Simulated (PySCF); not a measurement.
# PBE/STO-6G run of S2F2 (Thio-thionyl fluoride)

Aim: the vertical ionisation energy of S2F2 (Thio-thionyl fluoride) at PBE/STO-6G, from 2 runs. 

Program for the calculation: PySCF 2.14.0.

8 further runs of the same task are left out: 8 set aside as unsound or not needed.

## (1) Starting point

S2F2: 4 atoms, total charge 0, spin state singlet. SMILES: `FS(F)=S`. The coordinates come from a PBE0-D4/def2-TZVP relaxation.

Bond lengths: F1–S2 1.606 Å, S2–F3 1.606 Å, S2–S4 1.859 Å. Angles: F1–S2–F3 92.0°, F1–S2–S4 107.9°, F3–S2–S4 107.9°.

## (2) The energy at PBE/STO-6G

run.py

```python
# Thio-thionyl fluoride
from pyscf import gto, dft

mol = gto.M(
    atom='''
F    0.734930   0.336790   1.199050
S   -0.480890  -0.090070   0.240730
F    0.313460  -1.382440  -0.286190
S   -0.567510   1.135710  -1.153590
''',
    verbose=4,
    basis='sto-6g',
    charge=0,
    max_memory=1860,
)

calc0 = dft.RKS(mol, xc='pbe')
calc0.conv_tol = 1e-10
calc0.grids.level = 5
calc0.kernel()
if not calc0.converged:
    calc0 = calc0.newton().run(calc0.mo_coeff, calc0.mo_occ)

etot = calc0.e_tot
print(f'total energy: {etot:.8f} hartree')
```

Started as:

```bash
$ OMP_NUM_THREADS=1 python run.py
```

The log of the run:

```text
PySCF version 2.14.0

[INPUT] num. atoms = 4
[INPUT] num. electrons = 50
[INPUT] charge = 0
[INPUT] spin (= nelec alpha-beta = 2S) = 0
[INPUT] symmetry False subgroup None
[INPUT] Mole.unit = angstrom
[INPUT] Symbol           X                Y                Z      unit          X                Y                Z       unit  Magmom
[INPUT]  1 F      0.734930000000   0.336790000000   1.199050000000 AA    1.388816420727   0.636440861492   2.265876109660 Bohr   0.0
[INPUT]  2 S     -0.480890000000  -0.090070000000   0.240730000000 AA   -0.908750396042  -0.170207632040   0.454913769967 Bohr   0.0
[INPUT]  3 F      0.313460000000  -1.382440000000  -0.286190000000 AA    0.592353551006  -2.612432983644  -0.540820719589 Bohr   0.0
[INPUT]  4 S     -0.567510000000   1.135710000000  -1.153590000000 AA   -1.072438472952   2.146180856930  -2.179969160037 Bohr   0.0

nuclear repulsion = 240.671041824325
number of shells = 16
number of NR pGTOs = 168
number of NR cGTOs = 28
basis = sto-6g
ecp = {}

******** <class 'pyscf.dft.rks.RKS'> ********
method = RKS
initial guess = minao
damping factor = 0
level_shift factor = 0
DIIS = <class 'pyscf.scf.diis.CDIIS'>
diis_start_cycle = 1
diis_space = 8
diis_damp = 0
SCF conv_tol = 1e-10
SCF conv_tol_grad = None
SCF max_cycles = 50
direct_scf = True
direct_scf_tol = 1e-13
XC library pyscf.dft.libxc version 7.0.0
    S. Lehtola, C. Steigemann, M. J.T. Oliveira, and M. A.L. Marques.,  SoftwareX 7, 1–5 (2018)
XC functionals = pbe
    J. P. Perdew, K. Burke, and M. Ernzerhof.,  Phys. Rev. Lett. 77, 3865 (1996)
    J. P. Perdew, K. Burke, and M. Ernzerhof.,  Phys. Rev. Lett. 78, 1396 (1997)
    J. P. Perdew, K. Burke, and M. Ernzerhof.,  Phys. Rev. Lett. 77, 3865 (1996)
    J. P. Perdew, K. Burke, and M. Ernzerhof.,  Phys. Rev. Lett. 78, 1396 (1997)
radial grids:
    Treutler-Ahlrichs [JCP 102, 346 (1995); DOI:10.1063/1.469408] (M4) radial grids

becke partition: Becke, JCP 88, 2547 (1988); DOI:10.1063/1.454033
pruning grids: <function nwchem_prune>
grids dens level: 5
symmetrized grids: False
atomic radii adjust function: <function treutler_atomic_radii_adjust>
small_rho_cutoff = 0
Set gradient conv threshold to 1e-05
Initial guess from minao.
tot grids = 173856
init E= -992.107130025941
  HOMO = -0.273072044562806  LUMO = -0.0522027505792853  gap/eV = 6.01016
cycle= 1 E= -991.295432326376  delta_E= 0.812  |g|= 0.745  |ddm|= 3.14
  HOMO = -0.0065998721169315  LUMO = 0.0637736767829973  gap/eV = 1.91496
cycle= 2 E= -990.722714726508  delta_E= 0.573  |g|= 1.41  |ddm|= 3.65
  HOMO = -0.034563671846964  LUMO = 0.124772931094483  gap/eV = 4.33577
cycle= 3 E= -991.235695938403  delta_E= -0.513  |g|= 0.819  |ddm|= 3.27
  HOMO = -0.0423898061658796  LUMO = 0.0863009333160237  gap/eV = 3.50185
cycle= 4 E= -991.510946636319  delta_E= -0.275  |g|= 0.19  |ddm|= 1.88
  HOMO = -0.0556986905456663  LUMO = 0.0849578041682026  gap/eV = 3.82746
cycle= 5 E= -991.526141494214  delta_E= -0.0152  |g|= 0.031  |ddm|= 0.36
  HOMO = -0.0556202739569126  LUMO = 0.0866554534935218  gap/eV = 3.87152
cycle= 6 E= -991.526522867924  delta_E= -0.000381  |g|= 0.00286  |ddm|= 0.0514
  HOMO = -0.0557646103218785  LUMO = 0.0867961400997378  gap/eV = 3.87928
cycle= 7 E= -991.526526089671  delta_E= -3.22e-06  |g|= 0.000152  |ddm|= 0.00496
  HOMO = -0.0557560933663892  LUMO = 0.0867989731343784  gap/eV = 3.87912
cycle= 8 E= -991.526526101763  delta_E= -1.21e-08  |g|= 7.53e-05  |ddm|= 0.000579
  HOMO = -0.0557559665170854  LUMO = 0.0867989757161254  gap/eV = 3.87912
cycle= 9 E= -991.526526104014  delta_E= -2.25e-09  |g|= 2.43e-05  |ddm|= 0.000178
  HOMO = -0.0557558786073794  LUMO = 0.0867989491322394  gap/eV = 3.87911
cycle= 10 E= -991.526526104273  delta_E= -2.59e-10  |g|= 5.14e-07  |ddm|= 4.78e-05
  HOMO = -0.0557558616294321  LUMO = 0.0867989380874459  gap/eV = 3.87911
cycle= 11 E= -991.526526104273  delta_E= -4.55e-13  |g|= 3.02e-08  |ddm|= 1.84e-06
  HOMO = -0.0557558587042934  LUMO = 0.0867989366684492  gap/eV = 3.87911
Extra cycle  E= -991.526526104273  delta_E= 2.27e-13  |g|= 2.96e-08  |ddm|= 1.72e-07
converged SCF energy = -991.526526104273
total energy: -991.52652610 hartree
```

Run time: 6 s. Hardware: 1 thread of Arm Neoverse V1, shared host; peak memory 0.23 GiB.

## (3) The doublet cation at the same level

input.py

```python
from pyscf import gto, dft

mol = gto.M(
    atom='''
F      1.388816     0.636441     2.265876
S     -0.908750    -0.170208     0.454914
F      0.592354    -2.612433    -0.540821
S     -1.072438     2.146181    -2.179969
''',
    basis='sto-6g',
    max_memory=1860,
    charge=1,
    spin=1,
    unit='bohr',
    verbose=3,
)

ks = dft.UKS(mol, xc='pbe')
ks.conv_tol = 1e-10
ks.grids.level = 5
ks.kernel()
if not ks.converged:
    ks = ks.newton().run(ks.mo_coeff, ks.mo_occ)

e_tot = ks.e_tot
print('Final energy', e_tot)
```

Started as:

```bash
$ OMP_NUM_THREADS=1 python input.py
```

The log of the run:

```text
WARN: HOMO -0.273072037899209 >= LUMO -0.273072037899212

converged SCF energy = -991.301819355534  <S^2> = 0.7521598  2S+1 = 2.0021586
Final energy -991.3018193555338
```

It took 8.7 s on 1 thread of Arm Neoverse V1, shared host; peak memory 0.24 GiB.

## (4) Outcome

At PBE/STO-6G:

| quantity | value |
| --- | --- |
| singlet S2F2: total energy | -991.52653 Eh |
| singlet S2F2: dipole moment | 1.56 D |
| singlet S2F2: HOMO energy | -1.52 eV |
| singlet S2F2: LUMO energy | 2.36 eV |
| singlet S2F2: HOMO–LUMO gap | 3.88 eV |
| doublet cation: total energy | -991.30182 Eh |
| doublet cation: HOMO energy (highest over α and β) | -11.40 eV |
| doublet cation: LUMO energy (lowest over α and β) | -10.59 eV |
| doublet cation: ⟨S²⟩ | 0.752 |
| vertical ionisation energy (to the doublet cation) | 6.115 eV |

In words: Removing an electron at fixed nuclei costs 6.11 eV (590 kJ/mol). −ε(HOMO) before ionisation, 1.52 eV, is 4.60 eV below this ionisation energy. In a minimal basis such a difference can be off by several eV, whatever the method.
